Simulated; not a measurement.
# MgHF (singlet): PBE, r2SCAN, PBE0, B3LYP over a scan of the scale of all distances, 6-31G, part 2 of 3

Gaussian basis; 6-31G, all electrons in the functionals. The steps go on from the part before.

### 15 r2SCAN, 1.773

File in.yaml:

```yaml
crystal:
  periodic: [false, false, false]
  atoms:
    - {symbol: F, position_ang: [0.000000, 0.000000, 3.072786]}
    - {symbol: Mg, position_ang: [0.000000, 0.000000, -0.040247]}
    - {symbol: H, position_ang: [0.000000, 0.000000, -3.032539]}
basis:
  gaussian: {orbitals: 6-31G}
magnetization: {spin_polarized: true, initial_magnetization: 0}
hamiltonian: {xc: {name: r2SCAN}}
```

Run with:

```
$ dft run in.yaml --threads 1 --pin off --events-out ev --progress --plain --max-ram 2393MiB
```

The program printed, cut to the lines that bear on the results:

```text
Functional definition: r2SCAN
  name "r2SCAN"
  cite "Furness, Kaplan, Ning, Perdew & Sun, J. Phys. Chem. Lett. 11, 8208 (2020) doi:10.1021/acs.jpclett.0c02405"
  cite "Furness, Kaplan, Ning, Perdew & Sun, J. Phys. Chem. Lett. 11, 9248 (2020) doi:10.1021/acs.jpclett.0c03077"
  parent r2scan
[...]
239 factors; integrals over basis functions are off by at most 4.5e-4 eV
[...]
mean field -8170.28027959 eV, -300.2522622602 hartree, gradient 2.6e-5 eV, S^2 0.814289; 9 other end points of the search recorded, 0 dependent functions left out
reference -8170.28030148 eV, -300.2522630646 hartree; 11, 11 occupied and 13, 13 virtual orbitals, 239 factors
Total energy: -8170.28030148 eV, -300.2522630646 hartree
```

Wall time 7 s (1 thread of Arm Neoverse V2, shared host).

From the report: ⟨S²⟩ of the determinant 0.814 (pure singlet: 0.00). The determinant is far from a pure spin state, so its energy mixes those of several spin states (harmless only where they are near-degenerate, as at dissociation).

From 1.000: +521.0 kJ/mol.

### 16 r2SCAN, 2.020

File in.yaml:

```yaml
crystal:
  periodic: [false, false, false]
  atoms:
    - {symbol: F, position_ang: [0.000000, 0.000000, 3.500862]}
    - {symbol: Mg, position_ang: [0.000000, 0.000000, -0.045854]}
    - {symbol: H, position_ang: [0.000000, 0.000000, -3.455008]}
basis:
  gaussian: {orbitals: 6-31G}
magnetization: {spin_polarized: true, initial_magnetization: 0}
hamiltonian: {xc: {name: r2SCAN}}
output: {forces: true}
```

Same command.

The program printed:

```text
Functional definition: r2SCAN
  name "r2SCAN"
  cite "Furness, Kaplan, Ning, Perdew & Sun, J. Phys. Chem. Lett. 11, 8208 (2020) doi:10.1021/acs.jpclett.0c02405"
  cite "Furness, Kaplan, Ning, Perdew & Sun, J. Phys. Chem. Lett. 11, 9248 (2020) doi:10.1021/acs.jpclett.0c03077"
  parent r2scan
  parameter k0 = 0.174
  parameter k1 = 0.065
  parameter a1 = 4.9479
  exchange = r2scan_x(k0 = k0, k1 = k1, a1 = a1)
  correlation = r2scan_c
239 factors; integrals over basis functions are off by at most 4.5e-4 eV
mean field evaluation 1: about -8158.5669 eV, gradient 3.7e1 eV
mean field evaluation 2: about -7831.4542 eV, gradient 1.1e2 eV
mean field evaluation 4: about -8161.2591 eV, gradient 3.5e1 eV
mean field evaluation 8: about -8162.6487 eV, gradient 3.3e1 eV
mean field evaluation 16: about -8168.6367 eV, gradient 2.0e-5 eV
mean field evaluation 32: about -8169.6007 eV, gradient 5.1e-5 eV
mean field evaluation 64: about -8165.6217 eV, gradient 2.4e1 eV
mean field evaluation 96: about -8168.9107 eV, gradient 1.6e-1 eV
mean field evaluation 128: about -8168.7806 eV, gradient 6.5e-1 eV
mean field -8169.60066386 eV, -300.2272868426 hartree, gradient 9.6e-6 eV, S^2 0.969599; 14 other end points of the search recorded, 0 dependent functions left out
the calculation of the forces begins
reference -8169.60068528 eV, -300.2272876300 hartree; 11, 11 occupied and 13, 13 virtual orbitals, 239 factors
Total energy: -8169.60068528 eV, -300.2272876300 hartree
Atom 0 at     0.000000     0.000000     3.500862 Å, force     0.000000     0.000000    -0.720151 eV/Å
Atom 1 at     0.000000     0.000000    -0.045854 Å, force    -0.000000    -0.000000     0.353850 eV/Å
Atom 2 at     0.000000     0.000000    -3.455008 Å, force     0.000000     0.000000     0.366301 eV/Å
Dipole moment:     0.000000    -0.000000    -0.935134 e Å
```

Run time: 11 s. Hardware: 1 thread of Arm Neoverse V2, shared host.

From the report: ⟨S²⟩ of the determinant 0.970 (pure singlet: 0.00). The determinant is far from a pure spin state, so its energy mixes those of several spin states (harmless only where they are near-degenerate, as at dissociation).

From 1.000: +586.6 kJ/mol.

### 17 r2SCAN, 2.357

File in.yaml:

```yaml
crystal:
  periodic: [false, false, false]
  atoms:
    - {symbol: F, position_ang: [0.000000, 0.000000, 4.084917]}
    - {symbol: Mg, position_ang: [0.000000, 0.000000, -0.053504]}
    - {symbol: H, position_ang: [0.000000, 0.000000, -4.031413]}
basis:
  gaussian: {orbitals: 6-31G}
magnetization: {spin_polarized: true, initial_magnetization: 0}
hamiltonian: {xc: {name: r2SCAN}}
```

The command is unchanged.

The program printed, cut to the lines that bear on the results:

```text
Functional definition: r2SCAN
  name "r2SCAN"
  cite "Furness, Kaplan, Ning, Perdew & Sun, J. Phys. Chem. Lett. 11, 8208 (2020) doi:10.1021/acs.jpclett.0c02405"
  cite "Furness, Kaplan, Ning, Perdew & Sun, J. Phys. Chem. Lett. 11, 9248 (2020) doi:10.1021/acs.jpclett.0c03077"
  parent r2scan
[...]
240 factors; integrals over basis functions are off by at most 3.8e-4 eV
[...]
mean field -8169.19258010 eV, -300.2122900410 hartree, gradient 2.5e-6 eV, S^2 1.007164; 14 other end points of the search recorded, 0 dependent functions left out
reference -8169.19260030 eV, -300.2122907833 hartree; 11, 11 occupied and 13, 13 virtual orbitals, 240 factors
Total energy: -8169.19260030 eV, -300.2122907833 hartree
```

Run time: 12 s. Hardware: 1 thread of Arm Neoverse V2, shared host.

From the report: ⟨S²⟩ of the determinant 1.007 (pure singlet: 0.00). The determinant is far from a pure spin state, so its energy mixes those of several spin states (harmless only where they are near-degenerate, as at dissociation).

From 1.000: +625.9 kJ/mol.

### 18 PBE0, 0.879

File in.yaml:

```yaml
crystal:
  periodic: [false, false, false]
  atoms:
    - {symbol: F, position_ang: [0.000000, 0.000000, 1.523395]}
    - {symbol: Mg, position_ang: [0.000000, 0.000000, -0.019953]}
    - {symbol: H, position_ang: [0.000000, 0.000000, -1.503442]}
basis:
  gaussian: {orbitals: 6-31G}
hamiltonian: {xc: {name: PBE0}}
output: {forces: true, orbitals: {seedname: orbitals}}
```

Same command.

The program printed, cut to the lines that bear on the results:

```text
Functional definition: PBE0
  name "PBE0"
  cite "Adamo & Barone, J. Chem. Phys. 110, 6158 (1999) doi:10.1063/1.478522"
  cite "Perdew, Burke & Ernzerhof, Phys. Rev. Lett. 77, 3865 (1996) doi:10.1103/PhysRevLett.77.3865"
  parent pbe
[...]
244 factors; integrals over basis functions are off by at most 1.7e-4 eV
[...]
reference -8170.85453152 eV, -300.2733656293 hartree; 11, 11 occupied and 13, 13 virtual orbitals, 244 factors
Total energy: -8170.85453152 eV, -300.2733656293 hartree
Atom 0 at     0.000000     0.000000     1.523395 Å, force    -0.000000     0.000000     8.781388 eV/Å
Atom 1 at     0.000000     0.000000    -0.019953 Å, force     0.000000    -0.000000    -5.531635 eV/Å
Atom 2 at     0.000000     0.000000    -1.503442 Å, force    -0.000000     0.000000    -3.249754 eV/Å
Dipole moment:     0.000000     0.000000    -0.243031 e Å
```

Run time: 0.48 s. Hardware: 1 thread of Arm Neoverse V2, shared host.

### 19 PBE0, 1.000

File in.yaml:

```yaml
crystal:
  periodic: [false, false, false]
  atoms:
    - {symbol: F, position_ang: [0.000000, 0.000000, 1.733100]}
    - {symbol: Mg, position_ang: [0.000000, 0.000000, -0.022700]}
    - {symbol: H, position_ang: [0.000000, 0.000000, -1.710400]}
basis:
  gaussian: {orbitals: 6-31G}
hamiltonian: {xc: {name: PBE0}}
output: {forces: true, orbitals: {seedname: orbitals}}
```

The command is unchanged.

The program printed, cut to the lines that bear on the results:

```text
Functional definition: PBE0
  name "PBE0"
  cite "Adamo & Barone, J. Chem. Phys. 110, 6158 (1999) doi:10.1063/1.478522"
  cite "Perdew, Burke & Ernzerhof, Phys. Rev. Lett. 77, 3865 (1996) doi:10.1103/PhysRevLett.77.3865"
  parent pbe
[...]
244 factors; integrals over basis functions are off by at most 2.3e-4 eV
[...]
reference -8171.99653041 eV, -300.3153333143 hartree; 11, 11 occupied and 13, 13 virtual orbitals, 244 factors
Total energy: -8171.99653041 eV, -300.3153333143 hartree
Atom 0 at     0.000000     0.000000     1.733100 Å, force     0.000000     0.000000     0.396042 eV/Å
Atom 1 at     0.000000     0.000000    -0.022700 Å, force    -0.000000    -0.000000    -0.188569 eV/Å
Atom 2 at     0.000000     0.000000    -1.710400 Å, force     0.000000     0.000000    -0.207474 eV/Å
Dipole moment:    -0.000000    -0.000000    -0.313412 e Å
```

Wall time 0.45 s (1 thread of Arm Neoverse V2, shared host).

### 20 PBE0, 1.119

File in.yaml:

```yaml
crystal:
  periodic: [false, false, false]
  atoms:
    - {symbol: F, position_ang: [0.000000, 0.000000, 1.939339]}
    - {symbol: Mg, position_ang: [0.000000, 0.000000, -0.025401]}
    - {symbol: H, position_ang: [0.000000, 0.000000, -1.913938]}
basis:
  gaussian: {orbitals: 6-31G}
hamiltonian: {xc: {name: PBE0}}
output: {orbitals: {seedname: orbitals}}
```

The command is unchanged.

The program printed, cut to the lines that bear on the results:

```text
Functional definition: PBE0
  name "PBE0"
  cite "Adamo & Barone, J. Chem. Phys. 110, 6158 (1999) doi:10.1063/1.478522"
  cite "Perdew, Burke & Ernzerhof, Phys. Rev. Lett. 77, 3865 (1996) doi:10.1103/PhysRevLett.77.3865"
  parent pbe
[...]
242 factors; integrals over basis functions are off by at most 2.8e-4 eV
[...]
mean field -8171.59488778 eV, -300.3005732199 hartree, gradient 5.4e-5 eV, S^2 0.000000; 0 other end points of the search recorded, 0 dependent functions left out
reference -8171.59492405 eV, -300.3005745527 hartree; 11, 11 occupied and 13, 13 virtual orbitals, 242 factors
Total energy: -8171.59492405 eV, -300.3005745527 hartree
```

Run time: 0.36 s. Hardware: 1 thread of Arm Neoverse V2, shared host.

From 1.000: +38.7 kJ/mol.

### 21 PBE0, 1.315

File in.yaml:

```yaml
crystal:
  periodic: [false, false, false]
  atoms:
    - {symbol: F, position_ang: [0.000000, 0.000000, 2.279027]}
    - {symbol: Mg, position_ang: [0.000000, 0.000000, -0.029851]}
    - {symbol: H, position_ang: [0.000000, 0.000000, -2.249176]}
basis:
  gaussian: {orbitals: 6-31G}
magnetization: {spin_polarized: true, initial_magnetization: 0}
hamiltonian: {xc: {name: PBE0}}
output: {orbitals: {seedname: orbitals}}
```

The command is unchanged.

The program printed, cut to the lines that bear on the results:

```text
Functional definition: PBE0
  name "PBE0"
  cite "Adamo & Barone, J. Chem. Phys. 110, 6158 (1999) doi:10.1063/1.478522"
  cite "Perdew, Burke & Ernzerhof, Phys. Rev. Lett. 77, 3865 (1996) doi:10.1103/PhysRevLett.77.3865"
  parent pbe
[...]
240 factors; integrals over basis functions are off by at most 3.7e-4 eV
[...]
mean field -8169.87400355 eV, -300.2373318909 hartree, gradient 6.5e-6 eV, S^2 0.000000; 1 other end points of the search recorded, 0 dependent functions left out
reference -8169.87403870 eV, -300.2373331827 hartree; 11, 11 occupied and 13, 13 virtual orbitals, 240 factors
Total energy: -8169.87403870 eV, -300.2373331827 hartree
```

It took 0.66 s on 1 thread of Arm Neoverse V2, shared host.

From the report: ⟨S²⟩ of the determinant 0.000 (pure singlet: 0.00).

From 1.000: +204.8 kJ/mol.

### 22 PBE0, 1.503

File in.yaml:

```yaml
crystal:
  periodic: [false, false, false]
  atoms:
    - {symbol: F, position_ang: [0.000000, 0.000000, 2.604849]}
    - {symbol: Mg, position_ang: [0.000000, 0.000000, -0.034118]}
    - {symbol: H, position_ang: [0.000000, 0.000000, -2.570731]}
basis:
  gaussian: {orbitals: 6-31G}
magnetization: {spin_polarized: true, initial_magnetization: 0}
hamiltonian: {xc: {name: PBE0}}
output: {orbitals: {seedname: orbitals}}
```

The command is unchanged.

The program printed, cut to the lines that bear on the results:

```text
Functional definition: PBE0
  name "PBE0"
  cite "Adamo & Barone, J. Chem. Phys. 110, 6158 (1999) doi:10.1063/1.478522"
  cite "Perdew, Burke & Ernzerhof, Phys. Rev. Lett. 77, 3865 (1996) doi:10.1103/PhysRevLett.77.3865"
  parent pbe
[...]
239 factors; integrals over basis functions are off by at most 4.3e-4 eV
[...]
mean field -8168.06486975 eV, -300.1708474503 hartree, gradient 7.1e-6 eV, S^2 0.054155; 6 other end points of the search recorded, 0 dependent functions left out
reference -8168.06490321 eV, -300.1708486797 hartree; 11, 11 occupied and 13, 13 virtual orbitals, 239 factors
Total energy: -8168.06490321 eV, -300.1708486797 hartree
```

Wall time 1.8 s (1 thread of Arm Neoverse V2, shared host).

From the report: ⟨S²⟩ of the determinant 0.054 (pure singlet: 0.00).

From 1.000: +379.3 kJ/mol.

### 23 PBE0, 1.773

File in.yaml:

```yaml
crystal:
  periodic: [false, false, false]
  atoms:
    - {symbol: F, position_ang: [0.000000, 0.000000, 3.072786]}
    - {symbol: Mg, position_ang: [0.000000, 0.000000, -0.040247]}
    - {symbol: H, position_ang: [0.000000, 0.000000, -3.032539]}
basis:
  gaussian: {orbitals: 6-31G}
magnetization: {spin_polarized: true, initial_magnetization: 0}
hamiltonian: {xc: {name: PBE0}}
output: {orbitals: {seedname: orbitals}}
```

The command is unchanged.

The program printed, cut to the lines that bear on the results:

```text
Functional definition: PBE0
  name "PBE0"
  cite "Adamo & Barone, J. Chem. Phys. 110, 6158 (1999) doi:10.1063/1.478522"
  cite "Perdew, Burke & Ernzerhof, Phys. Rev. Lett. 77, 3865 (1996) doi:10.1103/PhysRevLett.77.3865"
  parent pbe
[...]
239 factors; integrals over basis functions are off by at most 4.5e-4 eV
[...]
mean field -8166.50316186 eV, -300.1134557436 hartree, gradient 1.6e-5 eV, S^2 0.867554; 5 other end points of the search recorded, 0 dependent functions left out
reference -8166.50319548 eV, -300.1134569791 hartree; 11, 11 occupied and 13, 13 virtual orbitals, 239 factors
Total energy: -8166.50319548 eV, -300.1134569791 hartree
```

Wall time 1.7 s (1 thread of Arm Neoverse V2, shared host).

From the report: ⟨S²⟩ of the determinant 0.868 (pure singlet: 0.00). The determinant is far from a pure spin state, so its energy mixes those of several spin states (harmless only where they are near-degenerate, as at dissociation).

From 1.000: +530.0 kJ/mol.

### 24 PBE0, 2.020

File in.yaml:

```yaml
crystal:
  periodic: [false, false, false]
  atoms:
    - {symbol: F, position_ang: [0.000000, 0.000000, 3.500862]}
    - {symbol: Mg, position_ang: [0.000000, 0.000000, -0.045854]}
    - {symbol: H, position_ang: [0.000000, 0.000000, -3.455008]}
basis:
  gaussian: {orbitals: 6-31G}
magnetization: {spin_polarized: true, initial_magnetization: 0}
hamiltonian: {xc: {name: PBE0}}
output: {forces: true, orbitals: {seedname: orbitals}}
```

Same command.

The program printed:

```text
Functional definition: PBE0
  name "PBE0"
  cite "Adamo & Barone, J. Chem. Phys. 110, 6158 (1999) doi:10.1063/1.478522"
  cite "Perdew, Burke & Ernzerhof, Phys. Rev. Lett. 77, 3865 (1996) doi:10.1103/PhysRevLett.77.3865"
  parent pbe
  parameter a = 0.25
  parameter kappa = 0.804
  parameter beta = 0.06672455060314922
  exchange = (1 - a)*pbe_x(kappa = kappa, mu = beta*pi^2/3) + a*exact_x
  correlation = pbe_c(beta = beta)
239 factors; integrals over basis functions are off by at most 4.5e-4 eV
mean field evaluation 1: about -8157.0512 eV, gradient 3.5e1 eV
mean field evaluation 2: about -7839.1839 eV, gradient 1.1e2 eV
mean field evaluation 4: about -8155.4668 eV, gradient 3.8e1 eV
mean field evaluation 8: about -8164.5967 eV, gradient 3.5e-2 eV
mean field evaluation 16: about -8164.6894 eV, gradient 6.1e-1 eV
mean field evaluation 32: about -8165.9328 eV, gradient 7.0e-6 eV
mean field evaluation 64: about -8165.9328 eV, gradient 4.3e-6 eV
mean field -8165.93275984 eV, -300.0924938560 hartree, gradient 7.0e-6 eV, S^2 1.004529; 6 other end points of the search recorded, 0 dependent functions left out
the calculation of the forces begins
reference -8165.93279498 eV, -300.0924951475 hartree; 11, 11 occupied and 13, 13 virtual orbitals, 239 factors
Total energy: -8165.93279498 eV, -300.0924951475 hartree
Atom 0 at     0.000000     0.000000     3.500862 Å, force     0.000000    -0.000000    -0.645576 eV/Å
Atom 1 at     0.000000     0.000000    -0.045854 Å, force    -0.000000     0.000000     0.448346 eV/Å
Atom 2 at     0.000000     0.000000    -3.455008 Å, force     0.000000    -0.000000     0.197230 eV/Å
Dipole moment:     0.000000    -0.000000    -0.911761 e Å
```

Wall time 2.5 s (1 thread of Arm Neoverse V2, shared host).

From the report: ⟨S²⟩ of the determinant 1.005 (pure singlet: 0.00). The determinant is far from a pure spin state, so its energy mixes those of several spin states (harmless only where they are near-degenerate, as at dissociation).

From 1.000: +585.1 kJ/mol.

### 25 PBE0, 2.357

File in.yaml:

```yaml
crystal:
  periodic: [false, false, false]
  atoms:
    - {symbol: F, position_ang: [0.000000, 0.000000, 4.084917]}
    - {symbol: Mg, position_ang: [0.000000, 0.000000, -0.053504]}
    - {symbol: H, position_ang: [0.000000, 0.000000, -4.031413]}
basis:
  gaussian: {orbitals: 6-31G}
magnetization: {spin_polarized: true, initial_magnetization: 0}
hamiltonian: {xc: {name: PBE0}}
output: {orbitals: {seedname: orbitals}}
```

The command is unchanged.

The program printed, cut to the lines that bear on the results:

```text
Functional definition: PBE0
  name "PBE0"
  cite "Adamo & Barone, J. Chem. Phys. 110, 6158 (1999) doi:10.1063/1.478522"
  cite "Perdew, Burke & Ernzerhof, Phys. Rev. Lett. 77, 3865 (1996) doi:10.1103/PhysRevLett.77.3865"
  parent pbe
[...]
240 factors; integrals over basis functions are off by at most 3.8e-4 eV
[...]
mean field -8165.62115285 eV, -300.0810425103 hartree, gradient 1.7e-6 eV, S^2 1.011568; 3 other end points of the search recorded, 0 dependent functions left out
reference -8165.62118479 eV, -300.0810436842 hartree; 11, 11 occupied and 13, 13 virtual orbitals, 240 factors
Total energy: -8165.62118479 eV, -300.0810436842 hartree
```

Wall time 1.9 s (1 thread of Arm Neoverse V2, shared host).

From the report: ⟨S²⟩ of the determinant 1.012 (pure singlet: 0.00). The determinant is far from a pure spin state, so its energy mixes those of several spin states (harmless only where they are near-degenerate, as at dissociation).

From 1.000: +615.1 kJ/mol.

### 26 B3LYP, 0.879

File in.yaml:

```yaml
crystal:
  periodic: [false, false, false]
  atoms:
    - {symbol: F, position_ang: [0.000000, 0.000000, 1.523395]}
    - {symbol: Mg, position_ang: [0.000000, 0.000000, -0.019953]}
    - {symbol: H, position_ang: [0.000000, 0.000000, -1.503442]}
basis:
  gaussian: {orbitals: 6-31G}
hamiltonian: {xc: {name: B3LYP}}
```

Same command.

The program printed, cut to the lines that bear on the results:

```text
Functional definition: B3LYP
  name "B3LYP"
  cite "Stephens, Devlin, Chabalowski & Frisch, J. Phys. Chem. 98, 11623 (1994) doi:10.1021/j100096a001"
  cite "Becke, Phys. Rev. A 38, 3098 (1988) doi:10.1103/PhysRevA.38.3098"
  cite "Lee, Yang & Parr, Phys. Rev. B 37, 785 (1988) doi:10.1103/PhysRevB.37.785"
  cite "Vosko, Wilk & Nusair, Can. J. Phys. 58, 1200 (1980) doi:10.1139/p80-159"
[...]
244 factors; integrals over basis functions are off by at most 1.7e-4 eV
[...]
mean field -8177.06924593 eV, -300.5017521715 hartree, gradient 1.5e-5 eV, S^2 0.000000; 0 other end points of the search recorded, 0 dependent functions left out
reference -8177.06946557 eV, -300.5017602431 hartree; 11, 11 occupied and 13, 13 virtual orbitals, 244 factors
Total energy: -8177.06946557 eV, -300.5017602431 hartree
```

Wall time 0.39 s (1 thread of Arm Neoverse V2, shared host).

(Continued in part 3 of 3.)
